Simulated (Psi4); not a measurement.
**NH3 (ammonia), step by step**

Wanted: a structure relaxation (PBEh-3c/def2-mSVP), then the harmonic vibrations, then a single-point energy (SCS-MP2/aug-cc-pVDZ) of NH3 (ammonia). 

The results are computed with Psi4 1.11.

**What was measured.**

From NIST CCCBDB, for the gas: dipole moment 1.47 D.

The runs below are set against these values where they give the same quantity.

### 1 The structure to begin with

NH3: 4 atoms, total charge 0, spin state singlet. SMILES: `N`. The coordinates come from a PBE0-D4/def2-TZVP relaxation. The run starts from this shape.

Bond lengths: N1–H2 1.013 Å, N1–H3 1.013 Å, N1–H4 1.013 Å. Angles: H2–N1–H3 107.1°, H2–N1–H4 107.1°, H3–N1–H4 107.1°.

### 2 A structure relaxation at PBEh-3c/def2-mSVP (density fitting) (run 1)

The input, h3n.py:

```python
import psi4

psi4.set_memory(1600000000)
psi4.set_num_threads(1)
psi4.core.set_output_file('h3n.out', False)

m = psi4.geometry("""
0 1
N
H 1 1.012576
H 1 1.012571 2 107.06361
H 1 1.01257 3 107.06239 2 114.53498
symmetry c1
""")

psi4.set_options({
    'geom_maxiter': 60,
})

result = psi4.optimize("PBEH-3C")
print('E =', round(result, 9))
print(m.to_string(dtype='xyz', units='Angstrom'))
```

Run with:

```console
$ python h3n.py
```

h3n.out (excerpt; [...] marks lines left out):

```text
[...]
  Running in c1 symmetry.
[...]
  Nuclear repulsion =   11.949536131192712
[...]
  Multiplicity = 1
[...]
  Nalpha       = 5
  Nbeta        = 5
[...]
    Number of basis functions: 21
[...]
   @DF-RKS iter   1:   -56.29973857231445   -2.39716e-01   2.63049e-02 DIIS/ADIIS
[...]
   @DF-RKS iter   6:   -56.42802343940976   -2.06057e-13   1.78087e-09 DIIS
[...]
    Orbital Energies [Eh]
    ---------------------
    Doubly Occupied:
       1A    -14.595079     2A     -0.935969     3A     -0.511958
       4A     -0.511957     5A     -0.305759
[...]
  @DF-RKS Final Energy:   -56.42802343940976
   => Energetics <=
    Nuclear Repulsion Energy =             11.9873025592123614
    One-Electron Energy =                 -99.7862140419467494
    Two-Electron Energy =                  36.0778155260420661
    DFT Exchange-Correlation Energy =      -4.7075283732225559
    Empirical Dispersion Energy =           0.0006008905051110
    VV10 Nonlocal Energy =                  0.0000000000000000
    Total Energy =                        -56.4280234394097633
[...]
 Multipole Moments:
 ------------------------------------------------------------------------------------
     Multipole            Electronic (a.u.)      Nuclear  (a.u.)        Total (a.u.)
 ------------------------------------------------------------------------------------
 L = 1.  Multiply by 2.5417464519 to convert [e a0] to [Debye]
 Dipole X            :          0.0969919           -0.6792021           -0.5822102
 Dipole Y            :         -0.0627152            0.4391800            0.3764648
 Dipole Z            :         -0.0464792            0.3254820            0.2790028
 Magnitude           :                                                    0.7473533
[...]
  -Total Gradient:
     Atom            X                  Y                   Z
    ------   -----------------  -----------------  -----------------
       1       -0.000294589853     0.000191316748     0.000141974304
       2        0.000093180825    -0.000060233490    -0.000061444045
       3        0.000092993612    -0.000076090185    -0.000039788030
       4        0.000107630118    -0.000054007049    -0.000039964388
[...]
    Final optimized geometry and variables:
    Molecular point group: c1
    Full point group: C1
    Geometry (in Angstrom), charge = 0, multiplicity = 1:
    N
    H             1    1.009461
    H             1    1.009461      2  106.914684
    H             1    1.009461      3  106.914551      2  114.225585
[...]
```

Standard output:

```text
Some dependencies such as QCElemental have not yet finished migration to pydantic v2. If issues are encountered please downgrade pydantic or upgrade QCElemental as appropriate
	Previous geometry is closer to target in internal coordinates, so using that one.

	Best geometry has RMS(Delta(q)) = 2.00e-07

Optimizer: Optimization complete!
E = -56.428023439
4
0 1 H3N
N                     0.052132290336    -0.033709347004    -0.024982433848
H                     0.052132290336    -0.033709347004     0.984478399882
H                     0.052132290336     0.932080997415    -0.318682362654
H                    -0.828608882759    -0.430002175908    -0.318681350847
```

Wall time 5.4 s (1 thread of Intel Xeon 6975P-C (Granite Rapids), shared host); peak memory 0.28 GiB.

The path in brief:

| step | energy from the first frame kept (eV) | largest force (eV/Å) |
| --- | --- | --- |
| 0 | 0.0000 | 0.1494 |
| 1 | -0.0008 | 0.0325 |
| 2 | -0.0008 | 0.0195 |

After the run. Bond lengths: N1–H2 1.009 Å, N1–H3 1.009 Å, N1–H4 1.009 Å. Angles: H2–N1–H3 106.9°, H2–N1–H4 106.9°, H3–N1–H4 106.9°.

### 3 The harmonic vibrations at PBEh-3c/def2-mSVP (density fitting) (run 2)

The input, calc.inp:

```
memory 1600 MB

molecule molecule1 {
  0 1
  N     -0.069897     0.249744     0.110808
  H      0.488760    -0.299850     0.747094
  H     -0.884084    -0.301903    -0.116778
  H      0.465047     0.348468    -0.739546
}

set {
  reference                  rks
  t                          298.15
  rotational_symmetry_number 3
}

energy_value, wavefunction = frequencies('pbeh-3c', return_wfn=True)
```

Run with:

```console
$ psi4 calc.inp calc.out -n 1
```

calc.out (excerpt; [...] marks lines left out):

```text
[...]
  Running in c1 symmetry.
[...]
  Nuclear repulsion =   11.987300889693822
[...]
  Multiplicity = 1
[...]
  Nalpha       = 5
  Nbeta        = 5
[...]
    Number of basis functions: 21
[...]
   @DF-RKS iter   1:   -56.29943829236576   -2.34569e-01   2.63598e-02 ADIIS/DIIS
[...]
   @DF-RKS iter   9:   -56.42802110296373   -9.94760e-14   1.13145e-09 DIIS
[...]
    Orbital Energies [Eh]
    ---------------------
    Doubly Occupied:
       1A    -14.595191     2A     -0.935777     3A     -0.511901
       4A     -0.511781     5A     -0.305717
[...]
  @DF-RKS Final Energy:   -56.42802110296373
   => Energetics <=
    Nuclear Repulsion Energy =             11.9826912546744779
    One-Electron Energy =                 -99.7779031404505758
    Two-Electron Energy =                  36.0738227419281614
    DFT Exchange-Correlation Energy =      -4.7072348253147513
    Empirical Dispersion Energy =           0.0006028661989560
    VV10 Nonlocal Energy =                  0.0000000000000000
    Total Energy =                        -56.4280211029637329
[...]
  -Total Gradient:
     Atom            X                  Y                   Z
    ------   -----------------  -----------------  -----------------
       1       -0.000846101581    -0.000674089187     0.000772532557
       2       -0.000187674550     0.000052884139     0.000094207251
       3        0.000304899175     0.000262558733     0.000295754595
       4        0.000730372147     0.000357119917    -0.001163883460
[...]
  ==> Harmonic Vibrational Analysis <==
[...]
  Freq [cm^-1]                1117.7933           1757.6101           1757.6606
[...]
  IR activ [km/mol]            205.0199            22.4667             22.4654
[...]
  Freq [cm^-1]                3574.9220           3721.2191           3721.2274
[...]
  IR activ [km/mol]             0.0920              1.5002              1.4999
[...]
  Total E_0, Enthalpy at 0 [K]                                                          -56.39236946 [Eh]
[...]
  Total H, Enthalpy at  298.15 [K]                                                      -56.38856616 [Eh]
[...]
  Total G, Gibbs energy at  298.15 [K]                                                  -56.41038377 [Eh]
[...]
```

Run time: 23 s. Hardware: 1 thread of Intel Xeon 6975P-C (Granite Rapids), shared host; peak memory 0.28 GiB.

### 4 A single-point energy at SCS-MP2/aug-cc-pVDZ (density fitting) (run 3)

The input, job.in:

```
memory 1600 MB

molecule {
  0 1
  N     -0.069897     0.249744     0.110808
  H      0.488760    -0.299850     0.747094
  H     -0.884084    -0.301903    -0.116778
  H      0.465047     0.348468    -0.739546
  symmetry c1
}

set globals {
  basis aug-cc-pVDZ
  freeze_core true
}

energy("scs-mp2")
```

Run with:

```console
$ psi4 -n 1 job.in job.out
```

job.out (excerpt; [...] marks lines left out):

```text
[...]
  Running in c1 symmetry.
[...]
  Nuclear repulsion =   11.987300889693822
[...]
  Multiplicity = 1
[...]
  Nalpha       = 5
  Nbeta        = 5
[...]
    Number of basis functions: 50
[...]
   @RHF iter   1:   -56.10818871071869   -4.67899e-01   9.07665e-03 ADIIS/DIIS
[...]
   @RHF iter  10:   -56.20549808331418   -3.11218e-12   4.83411e-09 DIIS
[...]
    Orbital Energies [Eh]
    ---------------------
    Doubly Occupied:
       1A    -15.550584     2A     -1.145267     3A     -0.630208
       4A     -0.630207     5A     -0.428400
[...]
  @RHF Final Energy:   -56.20549808331418
   => Energetics <=
    Nuclear Repulsion Energy =             11.9873008896938220
    One-Electron Energy =                 -99.6162633001076756
    Two-Electron Energy =                  31.4234643270996692
    Total Energy =                        -56.2054980833141826
[...]
 Multipole Moments:
 ------------------------------------------------------------------------------------
     Multipole            Electronic (a.u.)      Nuclear  (a.u.)        Total (a.u.)
 ------------------------------------------------------------------------------------
 L = 1.  Multiply by 2.5417464519 to convert [e a0] to [Debye]
 Dipole X            :         -0.0585685            0.2154760            0.1569075
 Dipole Y            :          0.2101362           -0.7731121           -0.5629759
 Dipole Z            :          0.0925755           -0.3405908           -0.2480153
 Magnitude           :                                                    0.6348806
[...]
	SCS-MP2 Total Energy (a.u.)        :   -56.40451143229628
	SOS-MP2 Total Energy (a.u.)        :   -56.40445451902195
	SCSN-MP2 Total Energy (a.u.)       :   -56.28660550698238
[...]
	SOS-PI-MP2 Total Energy (a.u.)     :   -56.41975886023025
[...]
	MP2 Total Energy (a.u.)            :   -56.40462525884492
[...]
```

Wall time 1.5 s (1 thread of Intel Xeon 6975P-C (Granite Rapids), shared host); peak memory 0.21 GiB.

### 5 Results

```
                                                                           quantity             value
                                  run 1, PBEh-3c/def2-mSVP: total energy at the end      -56.42802 Eh
                                            run 1, PBEh-3c/def2-mSVP: dipole moment            1.90 D
                                              run 1, PBEh-3c/def2-mSVP: HOMO energy          -8.32 eV
                                              run 1, PBEh-3c/def2-mSVP: LUMO energy           3.89 eV
                                            run 1, PBEh-3c/def2-mSVP: HOMO–LUMO gap          12.21 eV
                               run 2, PBEh-3c/def2-mSVP: lowest harmonic wavenumber         1118 cm⁻¹
                              run 2, PBEh-3c/def2-mSVP: highest harmonic wavenumber         3721 cm⁻¹
                                        run 2, PBEh-3c/def2-mSVP: zero-point energy       93.6 kJ/mol
run 2, PBEh-3c/def2-mSVP: ideal-gas entropy at 298.15 K (symmetry number 3 as used)  45.9 cal/(mol K)
                                           run 3, SCS-MP2/aug-cc-pVDZ: total energy      -56.40451 Eh
                    run 3, SCS-MP2/aug-cc-pVDZ: HOMO energy (Hartree–Fock orbitals)         -11.66 eV
                    run 3, SCS-MP2/aug-cc-pVDZ: LUMO energy (Hartree–Fock orbitals)           0.98 eV
                  run 3, SCS-MP2/aug-cc-pVDZ: HOMO–LUMO gap (Hartree–Fock orbitals)          12.63 eV
             run 3, SCS-MP2/aug-cc-pVDZ: correlation energy (1 core orbital frozen)        -199.0 mEh
```

The optimisation (run 1, PBEh-3c/def2-mSVP) took 3 steps and changed the energy by -0.001 eV. All 6 modes (run 2, PBEh-3c/def2-mSVP) are real, so the shape is a minimum at this level. At PBEh-3c/def2-mSVP: Experiment gives 1.47 D for the dipole moment (NIST CCCBDB), so the computed value is 0.43 D (29 %) too high.
